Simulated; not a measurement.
**BH3Cl (doublet): PBE, revPBE, r2SCAN over a scan of the distance Cl1–H2 along a hydrogen transfer, cc-pVDZ**

How well do these functionals follow the top wave-function level for BH3Cl (doublet) over a scan of the distance Cl1–H2 along a hydrogen transfer?

Program: an electronic-structure code, Gaussian basis. Level of theory: cc-pVDZ, all electrons in the functionals. These are calculated values, not measurements.

Plan: PBE, revPBE, r2SCAN, at 1.189 Å; 1.279 Å; 1.372 Å; 1.465 Å; 1.559 Å; 1.652 Å; 1.745 Å; 1.839 Å; 1.932 Å.

12 further runs of the same task are left out: 5 for a known fault of the program, 1 for a mislabelled method, 6 that didn't finish.

**1. The system**

The geometry derives from fragments relaxed apart (PBE0/def2-TZVP) and kept rigid, so it is no stationary point. A hydrogen atom is moved between rigid fragments.

5 atoms, charge 0, spin multiplicity 2.

Atoms are counted from 1 here; the program's logs count them from 0.

Bond lengths: Cl1–H2 1.279 Å, B3–H4 1.191 Å, B3–H5 1.191 Å. Angles: H4–B3–H5 129.4°.

Geometry (Å):

```xyz
5

Cl   -0.8543    0.0000    0.0000
H     0.4245    0.0000    0.0000
B     2.2477    0.0000    0.0000
H     2.7568    0.0000    1.0770
H     2.7568    0.0000   -1.0770
```

No dispersion term is added.

The geometry shown and the zero of energy belong to the point 1.279 Å. The yardstick, UCCSDT(Q), and other wave-function levels (R restricted, U unrestricted, valence and pair active spaces) come from earlier runs.

**2. PBE, 1.189 Å**

in.yaml

```yaml
crystal:
  periodic: [false, false, false]
  atoms:
    - {symbol: Cl, position_ang: [-0.852415, 0.000000, 0.000000]}
    - {symbol: H, position_ang: [0.336585, 0.000000, 0.000000]}
    - {symbol: B, position_ang: [2.249585, 0.000000, 0.000000]}
    - {symbol: H, position_ang: [2.758659, 0.000000, 1.077008]}
    - {symbol: H, position_ang: [2.758659, 0.000000, -1.077008]}
basis:
  gaussian: {orbitals: cc-pVDZ}
magnetization: {spin_polarized: true, initial_magnetization: 1}
hamiltonian: {xc: {name: PBE}}
output: {orbitals: {seedname: orbitals}}
```

Run with:

```bash
dft run in.yaml --threads 1 --pin off --events-out ev --progress --plain --max-ram 2393MiB
```

Output, shortened:

```text
Functional definition: PBE
  name "PBE"
  cite "Perdew, Burke & Ernzerhof, Phys. Rev. Lett. 77, 3865 (1996) doi:10.1103/PhysRevLett.77.3865"
  parent pbe
[...]
592 factors; their error is unknown
[...]
mean field -13237.81182645 eV, -486.4806117110 hartree, gradient 6.5e-6 eV, S^2 0.751834; 0 other end points of the search recorded, 0 dependent functions left out
reference -13237.81185509 eV, -486.4806127633 hartree; 13, 12 occupied and 34, 35 virtual orbitals, 592 factors
Total energy: -13237.81185509 eV, -486.4806127633 hartree
```

Wall time 1.1 s (1 thread of Intel Xeon Platinum 8375C at 2.90GHz, shared host).

From the report: ⟨S²⟩ of the determinant 0.752 (pure doublet: 0.75).

**3. PBE, 1.279 Å**

in.yaml

```yaml
crystal:
  periodic: [false, false, false]
  atoms:
    - {symbol: Cl, position_ang: [-0.854251, 0.000000, 0.000000]}
    - {symbol: H, position_ang: [0.424549, 0.000000, 0.000000]}
    - {symbol: B, position_ang: [2.247749, 0.000000, 0.000000]}
    - {symbol: H, position_ang: [2.756822, 0.000000, 1.077008]}
    - {symbol: H, position_ang: [2.756822, 0.000000, -1.077008]}
basis:
  gaussian: {orbitals: cc-pVDZ}
magnetization: {spin_polarized: true, initial_magnetization: 1}
hamiltonian: {xc: {name: PBE}}
output: {orbitals: {seedname: orbitals}}
```

Launched as before.

Output, shortened:

```text
Functional definition: PBE
  name "PBE"
  cite "Perdew, Burke & Ernzerhof, Phys. Rev. Lett. 77, 3865 (1996) doi:10.1103/PhysRevLett.77.3865"
  parent pbe
[...]
592 factors; their error is unknown
[...]
mean field -13238.17451996 eV, -486.4939404515 hartree, gradient 1.4e-5 eV, S^2 0.751994; 0 other end points of the search recorded, 0 dependent functions left out
reference -13238.17454851 eV, -486.4939415008 hartree; 13, 12 occupied and 34, 35 virtual orbitals, 592 factors
Total energy: -13238.17454851 eV, -486.4939415008 hartree
```

Run time: 1 s. Hardware: 1 thread of Intel Xeon Platinum 8375C at 2.90GHz, shared host.

From the report: ⟨S²⟩ of the determinant 0.752 (pure doublet: 0.75).

**4. PBE, 1.372 Å**

in.yaml

```yaml
crystal:
  periodic: [false, false, false]
  atoms:
    - {symbol: Cl, position_ang: [-0.856157, 0.000000, 0.000000]}
    - {symbol: H, position_ang: [0.515843, 0.000000, 0.000000]}
    - {symbol: B, position_ang: [2.245843, 0.000000, 0.000000]}
    - {symbol: H, position_ang: [2.754916, 0.000000, 1.077008]}
    - {symbol: H, position_ang: [2.754916, 0.000000, -1.077008]}
basis:
  gaussian: {orbitals: cc-pVDZ}
magnetization: {spin_polarized: true, initial_magnetization: 1}
hamiltonian: {xc: {name: PBE}}
output: {orbitals: {seedname: orbitals}}
```

Same command.

Output, shortened:

```text
Functional definition: PBE
  name "PBE"
  cite "Perdew, Burke & Ernzerhof, Phys. Rev. Lett. 77, 3865 (1996) doi:10.1103/PhysRevLett.77.3865"
  parent pbe
[...]
592 factors; their error is unknown
[...]
mean field -13238.32367797 eV, -486.4994219072 hartree, gradient 1.6e-5 eV, S^2 0.752270; 3 other end points of the search recorded, 0 dependent functions left out
reference -13238.32370640 eV, -486.4994229520 hartree; 13, 12 occupied and 34, 35 virtual orbitals, 592 factors
Total energy: -13238.32370640 eV, -486.4994229520 hartree
```

Wall time 1.8 s (1 thread of Intel Xeon Platinum 8375C at 2.90GHz, shared host).

From the report: ⟨S²⟩ of the determinant 0.752 (pure doublet: 0.75).

From 1.279 Å: -3.4 kcal/mol.

**5. PBE, 1.465 Å**

in.yaml

```yaml
crystal:
  periodic: [false, false, false]
  atoms:
    - {symbol: Cl, position_ang: [-0.858059, 0.000000, 0.000000]}
    - {symbol: H, position_ang: [0.606941, 0.000000, 0.000000]}
    - {symbol: B, position_ang: [2.243941, 0.000000, 0.000000]}
    - {symbol: H, position_ang: [2.753014, 0.000000, 1.077008]}
    - {symbol: H, position_ang: [2.753014, 0.000000, -1.077008]}
basis:
  gaussian: {orbitals: cc-pVDZ}
magnetization: {spin_polarized: true, initial_magnetization: 1}
hamiltonian: {xc: {name: PBE}}
output: {orbitals: {seedname: orbitals}}
```

Same command.

Output, shortened:

```text
Functional definition: PBE
  name "PBE"
  cite "Perdew, Burke & Ernzerhof, Phys. Rev. Lett. 77, 3865 (1996) doi:10.1103/PhysRevLett.77.3865"
  parent pbe
[...]
592 factors; their error is unknown
[...]
mean field -13238.37349244 eV, -486.5012525554 hartree, gradient 2.2e-5 eV, S^2 0.752579; 3 other end points of the search recorded, 0 dependent functions left out
reference -13238.37352072 eV, -486.5012535945 hartree; 13, 12 occupied and 34, 35 virtual orbitals, 592 factors
Total energy: -13238.37352072 eV, -486.5012535945 hartree
```

Run time: 2 s. Hardware: 1 thread of Intel Xeon Platinum 8375C at 2.90GHz, shared host.

From the report: ⟨S²⟩ of the determinant 0.753 (pure doublet: 0.75).

From 1.279 Å: -4.6 kcal/mol.

**6. PBE, 1.559 Å**

in.yaml

```yaml
crystal:
  periodic: [false, false, false]
  atoms:
    - {symbol: Cl, position_ang: [-0.859981, 0.000000, 0.000000]}
    - {symbol: H, position_ang: [0.699019, 0.000000, 0.000000]}
    - {symbol: B, position_ang: [2.242019, 0.000000, 0.000000]}
    - {symbol: H, position_ang: [2.751092, 0.000000, 1.077008]}
    - {symbol: H, position_ang: [2.751092, 0.000000, -1.077008]}
basis:
  gaussian: {orbitals: cc-pVDZ}
magnetization: {spin_polarized: true, initial_magnetization: 1}
hamiltonian: {xc: {name: PBE}}
output: {orbitals: {seedname: orbitals}}
```

Same command.

Output, shortened:

```text
Functional definition: PBE
  name "PBE"
  cite "Perdew, Burke & Ernzerhof, Phys. Rev. Lett. 77, 3865 (1996) doi:10.1103/PhysRevLett.77.3865"
  parent pbe
[...]
592 factors; their error is unknown
[...]
mean field -13238.40236572 eV, -486.5023136287 hartree, gradient 2.6e-5 eV, S^2 0.752715; 9 other end points of the search recorded, 0 dependent functions left out
reference -13238.40239380 eV, -486.5023146608 hartree; 13, 12 occupied and 34, 35 virtual orbitals, 592 factors
Total energy: -13238.40239380 eV, -486.5023146608 hartree
```

Wall time 3.9 s (1 thread of Intel Xeon Platinum 8375C at 2.90GHz, shared host).

From the report: ⟨S²⟩ of the determinant 0.753 (pure doublet: 0.75).

From 1.279 Å: -5.3 kcal/mol.

**7. PBE, 1.652 Å**

in.yaml

```yaml
crystal:
  periodic: [false, false, false]
  atoms:
    - {symbol: Cl, position_ang: [-0.861883, 0.000000, 0.000000]}
    - {symbol: H, position_ang: [0.790117, 0.000000, 0.000000]}
    - {symbol: B, position_ang: [2.240117, 0.000000, 0.000000]}
    - {symbol: H, position_ang: [2.749190, 0.000000, 1.077008]}
    - {symbol: H, position_ang: [2.749190, 0.000000, -1.077008]}
basis:
  gaussian: {orbitals: cc-pVDZ}
magnetization: {spin_polarized: true, initial_magnetization: 1}
hamiltonian: {xc: {name: PBE}}
output: {orbitals: {seedname: orbitals}}
```

Same command.

Output, shortened:

```text
Functional definition: PBE
  name "PBE"
  cite "Perdew, Burke & Ernzerhof, Phys. Rev. Lett. 77, 3865 (1996) doi:10.1103/PhysRevLett.77.3865"
  parent pbe
[...]
592 factors; their error is unknown
[...]
mean field -13238.43969129 eV, -486.5036853181 hartree, gradient 1.7e-5 eV, S^2 0.752544; 6 other end points of the search recorded, 0 dependent functions left out
reference -13238.43971919 eV, -486.5036863436 hartree; 13, 12 occupied and 34, 35 virtual orbitals, 592 factors
Total energy: -13238.43971919 eV, -486.5036863436 hartree
```

Run time: 3.9 s. Hardware: 1 thread of Intel Xeon Platinum 8375C at 2.90GHz, shared host.

From the report: ⟨S²⟩ of the determinant 0.753 (pure doublet: 0.75).

From 1.279 Å: -6.1 kcal/mol.

**8. PBE, 1.745 Å**

in.yaml

```yaml
crystal:
  periodic: [false, false, false]
  atoms:
    - {symbol: Cl, position_ang: [-0.863785, 0.000000, 0.000000]}
    - {symbol: H, position_ang: [0.881215, 0.000000, 0.000000]}
    - {symbol: B, position_ang: [2.238215, 0.000000, 0.000000]}
    - {symbol: H, position_ang: [2.747288, 0.000000, 1.077008]}
    - {symbol: H, position_ang: [2.747288, 0.000000, -1.077008]}
basis:
  gaussian: {orbitals: cc-pVDZ}
magnetization: {spin_polarized: true, initial_magnetization: 1}
hamiltonian: {xc: {name: PBE}}
output: {orbitals: {seedname: orbitals}}
```

Same command.

Output, shortened:

```text
Functional definition: PBE
  name "PBE"
  cite "Perdew, Burke & Ernzerhof, Phys. Rev. Lett. 77, 3865 (1996) doi:10.1103/PhysRevLett.77.3865"
  parent pbe
[...]
592 factors; their error is unknown
[...]
mean field -13238.47432410 eV, -486.5049580503 hartree, gradient 3.4e-5 eV, S^2 0.752192; 6 other end points of the search recorded, 0 dependent functions left out
reference -13238.47435187 eV, -486.5049590710 hartree; 13, 12 occupied and 34, 35 virtual orbitals, 592 factors
Total energy: -13238.47435187 eV, -486.5049590710 hartree
```

Wall time 2.8 s (1 thread of Intel Xeon Platinum 8375C at 2.90GHz, shared host).

From the report: ⟨S²⟩ of the determinant 0.752 (pure doublet: 0.75).

From 1.279 Å: -6.9 kcal/mol.

**9. PBE, 1.839 Å**

in.yaml

```yaml
crystal:
  periodic: [false, false, false]
  atoms:
    - {symbol: Cl, position_ang: [-0.865707, 0.000000, 0.000000]}
    - {symbol: H, position_ang: [0.973293, 0.000000, 0.000000]}
    - {symbol: B, position_ang: [2.236293, 0.000000, 0.000000]}
    - {symbol: H, position_ang: [2.745366, 0.000000, 1.077008]}
    - {symbol: H, position_ang: [2.745366, 0.000000, -1.077008]}
basis:
  gaussian: {orbitals: cc-pVDZ}
magnetization: {spin_polarized: true, initial_magnetization: 1}
hamiltonian: {xc: {name: PBE}}
output: {orbitals: {seedname: orbitals}}
```

Launched as before.

Output, shortened:

```text
Functional definition: PBE
  name "PBE"
  cite "Perdew, Burke & Ernzerhof, Phys. Rev. Lett. 77, 3865 (1996) doi:10.1103/PhysRevLett.77.3865"
  parent pbe
[...]
592 factors; their error is unknown
[...]
mean field -13238.46209313 eV, -486.5045085705 hartree, gradient 4.2e-5 eV, S^2 0.751853; 8 other end points of the search recorded, 0 dependent functions left out
reference -13238.46212084 eV, -486.5045095891 hartree; 13, 12 occupied and 34, 35 virtual orbitals, 592 factors
Total energy: -13238.46212084 eV, -486.5045095891 hartree
```

Run time: 2.9 s. Hardware: 1 thread of Intel Xeon Platinum 8375C at 2.90GHz, shared host.

From the report: ⟨S²⟩ of the determinant 0.752 (pure doublet: 0.75).

From 1.279 Å: -6.6 kcal/mol.

**10. PBE, 1.932 Å**

in.yaml

```yaml
crystal:
  periodic: [false, false, false]
  atoms:
    - {symbol: Cl, position_ang: [-0.867609, 0.000000, 0.000000]}
    - {symbol: H, position_ang: [1.064391, 0.000000, 0.000000]}
    - {symbol: B, position_ang: [2.234391, 0.000000, 0.000000]}
    - {symbol: H, position_ang: [2.743464, 0.000000, 1.077008]}
    - {symbol: H, position_ang: [2.743464, 0.000000, -1.077008]}
basis:
  gaussian: {orbitals: cc-pVDZ}
magnetization: {spin_polarized: true, initial_magnetization: 1}
hamiltonian: {xc: {name: PBE}}
output: {orbitals: {seedname: orbitals}}
```

Launched as before.

Output, shortened:

```text
Functional definition: PBE
  name "PBE"
  cite "Perdew, Burke & Ernzerhof, Phys. Rev. Lett. 77, 3865 (1996) doi:10.1103/PhysRevLett.77.3865"
  parent pbe
[...]
592 factors; their error is unknown
[...]
mean field -13238.33250222 eV, -486.4997461924 hartree, gradient 1.8e-5 eV, S^2 0.751624; 7 other end points of the search recorded, 0 dependent functions left out
reference -13238.33252994 eV, -486.4997472112 hartree; 13, 12 occupied and 34, 35 virtual orbitals, 592 factors
Total energy: -13238.33252994 eV, -486.4997472112 hartree
```

It took 3 s on 1 thread of Intel Xeon Platinum 8375C at 2.90GHz, shared host.

From the report: ⟨S²⟩ of the determinant 0.752 (pure doublet: 0.75).

From 1.279 Å: -3.6 kcal/mol.

**11. revPBE, 1.189 Å**

in.yaml

```yaml
crystal:
  periodic: [false, false, false]
  atoms:
    - {symbol: Cl, position_ang: [-0.852415, 0.000000, 0.000000]}
    - {symbol: H, position_ang: [0.336585, 0.000000, 0.000000]}
    - {symbol: B, position_ang: [2.249585, 0.000000, 0.000000]}
    - {symbol: H, position_ang: [2.758659, 0.000000, 1.077008]}
    - {symbol: H, position_ang: [2.758659, 0.000000, -1.077008]}
basis:
  gaussian: {orbitals: cc-pVDZ}
magnetization: {spin_polarized: true, initial_magnetization: 1}
hamiltonian: {xc: {name: revPBE}}
```

The command is unchanged.

Output, shortened:

```text
Functional definition: revPBE
  name "revPBE"
  cite "Zhang & Yang, Phys. Rev. Lett. 80, 890 (1998) doi:10.1103/PhysRevLett.80.890"
  cite "Perdew, Burke & Ernzerhof, Phys. Rev. Lett. 77, 3865 (1996) doi:10.1103/PhysRevLett.77.3865"
[...]
592 factors; their error is unknown
[...]
mean field -13242.00786142 eV, -486.6348131520 hartree, gradient 7.1e-6 eV, S^2 0.752040; 0 other end points of the search recorded, 0 dependent functions left out
reference -13242.00789701 eV, -486.6348144598 hartree; 13, 12 occupied and 34, 35 virtual orbitals, 592 factors
Total energy: -13242.00789701 eV, -486.6348144598 hartree
```

It took 0.99 s on 1 thread of Intel Xeon Platinum 8375C at 2.90GHz, shared host.

From the report: ⟨S²⟩ of the determinant 0.752 (pure doublet: 0.75).

**12. revPBE, 1.279 Å**

in.yaml

```yaml
crystal:
  periodic: [false, false, false]
  atoms:
    - {symbol: Cl, position_ang: [-0.854251, 0.000000, 0.000000]}
    - {symbol: H, position_ang: [0.424549, 0.000000, 0.000000]}
    - {symbol: B, position_ang: [2.247749, 0.000000, 0.000000]}
    - {symbol: H, position_ang: [2.756822, 0.000000, 1.077008]}
    - {symbol: H, position_ang: [2.756822, 0.000000, -1.077008]}
basis:
  gaussian: {orbitals: cc-pVDZ}
magnetization: {spin_polarized: true, initial_magnetization: 1}
hamiltonian: {xc: {name: revPBE}}
```

The command is unchanged.

Output, shortened:

```text
Functional definition: revPBE
  name "revPBE"
  cite "Zhang & Yang, Phys. Rev. Lett. 80, 890 (1998) doi:10.1103/PhysRevLett.80.890"
  cite "Perdew, Burke & Ernzerhof, Phys. Rev. Lett. 77, 3865 (1996) doi:10.1103/PhysRevLett.77.3865"
[...]
592 factors; their error is unknown
[...]
mean field -13242.36412551 eV, -486.6479056158 hartree, gradient 1.4e-5 eV, S^2 0.752226; 0 other end points of the search recorded, 0 dependent functions left out
reference -13242.36416100 eV, -486.6479069198 hartree; 13, 12 occupied and 34, 35 virtual orbitals, 592 factors
Total energy: -13242.36416100 eV, -486.6479069198 hartree
```

Wall time 1.1 s (1 thread of Intel Xeon Platinum 8375C at 2.90GHz, shared host).

From the report: ⟨S²⟩ of the determinant 0.752 (pure doublet: 0.75).

[end of part 1 of 3]
